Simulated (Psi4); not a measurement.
# CH2F2 (difluoromethane) at CAM-B3LYP/aug-cc-pVDZ

Aim: the energy change on altering one bond length of CH2F2 (difluoromethane) at CAM-B3LYP/aug-cc-pVDZ, from 2 runs. 

The results are computed with Psi4 1.11.

1 further run of the same task is left out (set aside as unsound or not needed).

**Experimental background.**

From NIST CCCBDB, for the gas: dipole moment 1.97 D.

How close the calculation comes is told below.

### Step 1. The molecule

CH2F2: 5 atoms, total charge 0, spin state singlet. SMILES: `FCF`. The coordinates come from a PBE0-D4/def2-TZVP relaxation.

Bond lengths: F1–C2 1.351 Å, C2–F3 1.351 Å, C2–H4 1.093 Å, C2–H5 1.094 Å. Angles: F1–C2–F3 108.6°, F1–C2–H4 108.8°, F1–C2–H5 108.8°, F3–C2–H4 108.8°, F3–C2–H5 108.8°, H4–C2–H5 113.0°.

### Step 2. Energy and gradient at CAM-B3LYP/aug-cc-pVDZ

calc.py

```python
import psi4

psi4.set_memory(1600000000)
psi4.set_num_threads(1)
psi4.core.set_output_file('run.log', False)

molecule = psi4.geometry("""
0 1
F
C 1 1.351443
F 2 1.351453 1 108.62521
H 2 1.093418 1 108.77661 3 118.2484
H 2 1.093533 4 113.03468 3 120.9194
symmetry c1
no_reorient
no_com
""")

psi4.set_options({
    'basis': 'aug-cc-pVDZ',
    'puream': True,
    'e_convergence': 1e-09,
    'd_convergence': 1e-08,
    'scf_type': 'pk',
    'dft_radial_points': 99,
    'dft_spherical_points': 590,
})

E, wfn = psi4.gradient("CAM-B3LYP", molecule=molecule, return_wfn=True)
psi4.oeprop(wfn, "QUADRUPOLE", "WIBERG_LOWDIN_INDICES", "MULLIKEN_CHARGES")
print('gradient / Eh bohr^-1')
print(E.np.round(6))
print(f'energy = {wfn.energy():.10f} Eh')
```

Run with:

```sh
$ python calc.py
```

run.log:

```text
[...]
  Running in c1 symmetry.
[...]
  Nuclear repulsion =   77.468209563384647
[...]
  Multiplicity = 1
[...]
  Nalpha       = 13
  Nbeta        = 13
[...]
    Number of basis functions: 87
[...]
   @RKS iter   1:  -238.90338765316287   -3.93194e-01   4.08930e-03 DIIS/ADIIS
[...]
   @RKS iter  11:  -238.95061644605153   -4.26326e-13   8.54042e-10 DIIS
[...]
    Orbital Energies [Eh]
    ---------------------
    Doubly Occupied:
       1A    -24.802855     2A    -24.802848     3A    -10.429184
       4A     -1.354180     5A     -1.295078     6A     -0.798116
       7A     -0.636479     8A     -0.633319     9A     -0.629694
      10A     -0.510257    11A     -0.496104    12A     -0.487517
      13A     -0.422661
[...]
  @RKS Final Energy:  -238.95061644605153
   => Energetics <=
    Nuclear Repulsion Energy =             77.4682095633846473
    One-Electron Energy =                -484.5199771108960931
    Two-Electron Energy =                 188.0863698393357311
    DFT Exchange-Correlation Energy =     -19.9852187378758437
    Empirical Dispersion Energy =           0.0000000000000000
    VV10 Nonlocal Energy =                  0.0000000000000000
    Total Energy =                       -238.9506164460515265
[...]
  -Total Gradient:
     Atom            X                  Y                   Z
    ------   -----------------  -----------------  -----------------
       1       -0.000003379178     0.000626144092     0.010603107723
       2        0.000073996411    -0.008825563372    -0.006351042751
       3       -0.000004916127     0.010249934697    -0.002789710050
       4       -0.003075538274    -0.001037511472    -0.000741085265
       5        0.003009823301    -0.001008793114    -0.000718245324
[...]
 Multipole Moments:
 ------------------------------------------------------------------------------------
     Multipole            Electronic (a.u.)      Nuclear  (a.u.)        Total (a.u.)
 ------------------------------------------------------------------------------------
 L = 1.  Multiply by 2.5417464519 to convert [e a0] to [Debye]
 Dipole X            :          0.0001705           -0.0001513            0.0000192
 Dipole Y            :         -1.4903562            2.1214717            0.6311155
 Dipole Z            :         -1.0705226            1.5237982            0.4532757
 Magnitude           :                                                    0.7770235
 L = 2.  Multiply by 1.3450342976 to convert [e a0^2] to [Debye ang]
 Quadrupole XX       :        -17.4578524            5.9406362          -11.5172161
 Quadrupole XY       :          0.0004777           -0.0004035            0.0000742
[...]
  Mulliken Charges: (a.u.)
   Center  Symbol    Alpha    Beta     Spin     Total
       1     F     4.67356  4.67356  0.00000 -0.34711
       2     C     2.32748  2.32748  0.00000  1.34505
       3     F     4.67357  4.67357  0.00000 -0.34713
       4     H     0.66276  0.66276  0.00000 -0.32552
       5     H     0.66264  0.66264  0.00000 -0.32529
   Total alpha = 13.00000, Total beta = 13.00000, Total charge = -0.00000
  Wiberg Bond Indices using Orthogonal Lowdin Orbitals:
[...]
```

The script printed:

```text
gradient / Eh bohr^-1
[[-3.0000e-06  6.2600e-04  1.0603e-02]
 [ 7.4000e-05 -8.8260e-03 -6.3510e-03]
 [-5.0000e-06  1.0250e-02 -2.7900e-03]
 [-3.0760e-03 -1.0380e-03 -7.4100e-04]
 [ 3.0100e-03 -1.0090e-03 -7.1800e-04]]
energy = -238.9506164461 Eh
```

It took 38 s on 1 thread of Intel Xeon Platinum 8259CL at 2.50GHz (Skylake/Cascade Lake), shared host; peak memory 1.1 GiB.

### Step 3. The distorted shape: a single-point energy at CAM-B3LYP/aug-cc-pVDZ

run.py

```python
import psi4

psi4.set_memory('1600 MB')
psi4.set_num_threads(1)
psi4.set_output_file('run.log', False)

m = psi4.geometry("""
0 1
F
C 1 1.351443
F 2 1.351453 1 108.62521
H 2 1.093418 1 108.77661 3 118.2484
H 2 2.4058 4 113.03468 3 120.9194
symmetry c1
""")

options = {'reference': 'rks', 'puream': True, 'e_convergence': 1e-09, 'd_convergence': 1e-08, 'scf_type': 'pk', 'dft_radial_points': 99, 'dft_spherical_points': 590}
psi4.set_options(options)

E, wfn = psi4.energy("cam-b3lyp/aug-cc-pVDZ", return_wfn=True)
psi4.oeprop(wfn, "QUADRUPOLE", "WIBERG_LOWDIN_INDICES", "LOWDIN_CHARGES", title="CAM-B3LYP")
print(f'total energy {E:.8f} hartree = {E * 27.211386:.5f} eV')
```

Run with:

```sh
$ python run.py
```

run.log:

```text
[...]
  Running in c1 symmetry.
[...]
  Nuclear repulsion =   74.049095694763878
[...]
  Multiplicity = 1
[...]
  Nalpha       = 13
  Nbeta        = 13
[...]
    Number of basis functions: 87
[...]
   @RKS iter   1:  -238.68201555146339   -4.43183e-01   4.56388e-03 ADIIS/DIIS
[...]
   @RKS iter  11:  -238.77052961016270   -1.08002e-12   9.37051e-09 DIIS
[...]
    Orbital Energies [Eh]
    ---------------------
    Doubly Occupied:
       1A    -24.843781     2A    -24.843774     3A    -10.493895
       4A     -1.386497     5A     -1.328279     6A     -0.802347
       7A     -0.663346     8A     -0.661549     9A     -0.608167
      10A     -0.539186    11A     -0.518974    12A     -0.508579
      13A     -0.327433
[...]
  @RKS Final Energy:  -238.77052961016270
   => Energetics <=
    Nuclear Repulsion Energy =             74.0490956947638779
    One-Electron Energy =                -476.9845594546120537
    Two-Electron Energy =                 183.9679565378382904
    DFT Exchange-Correlation Energy =     -19.8030223881528222
    Empirical Dispersion Energy =           0.0000000000000000
    VV10 Nonlocal Energy =                  0.0000000000000000
    Total Energy =                       -238.7705296101626971
[...]
 Multipole Moments:
 ------------------------------------------------------------------------------------
     Multipole            Electronic (a.u.)      Nuclear  (a.u.)        Total (a.u.)
 ------------------------------------------------------------------------------------
 L = 1.  Multiply by 2.5417464519 to convert [e a0] to [Debye]
 Dipole X            :          1.5419994           -1.0264981            0.5155013
 Dipole Y            :         -2.4310314            2.6727700            0.2417386
 Dipole Z            :         -1.7462224            1.9198236            0.1736012
 Magnitude           :                                                    0.5952449
 L = 2.  Multiply by 1.3450342976 to convert [e a0^2] to [Debye ang]
 Quadrupole XX       :        -29.7869007           17.2249357          -12.5619649
 Quadrupole XY       :          8.6115789           -7.7309211            0.8806578
[...]
```

The script printed:

```text
total energy -238.77052961 hartree = -6497.27705 eV
```

Run time: 20 s. Hardware: 1 thread of Intel Xeon Platinum 8259CL at 2.50GHz (Skylake/Cascade Lake), shared host; peak memory 1.1 GiB.

### Step 4. Results

At CAM-B3LYP/aug-cc-pVDZ:

```
                                                         quantity          value
                                        first shape: total energy  -238.95062 Eh
                                       first shape: dipole moment         1.97 D
                                         first shape: HOMO energy      -11.50 eV
                                         first shape: LUMO energy        0.34 eV
                                       first shape: HOMO–LUMO gap       11.84 eV
                            first shape: largest force on an atom     0.559 eV/Å
                                    distorted shape: total energy  -238.77053 Eh
                                   distorted shape: dipole moment         1.51 D
                                     distorted shape: HOMO energy       -8.91 eV
                                     distorted shape: LUMO energy       -2.74 eV
                                   distorted shape: HOMO–LUMO gap        6.17 eV
energy change with the C2–H5 bond stretched from 1.094 to 2.406 Å       4.900 eV
```

**Reading.** With the C2–H5 bond stretched from 1.094 to 2.406 Å the energy rises by 4.90 eV (113 kcal/mol). The first shape isn't relaxed at this level, so the change isn't measured from a minimum. A restricted reference can't describe the breaking bond well at this length. The largest force (first shape) is 0.56 eV/Å: the shape isn't a stationary point for this species at this level. Experiment gives 1.97 D for the dipole moment (NIST CCCBDB), so the computed value is within 0.01 D.
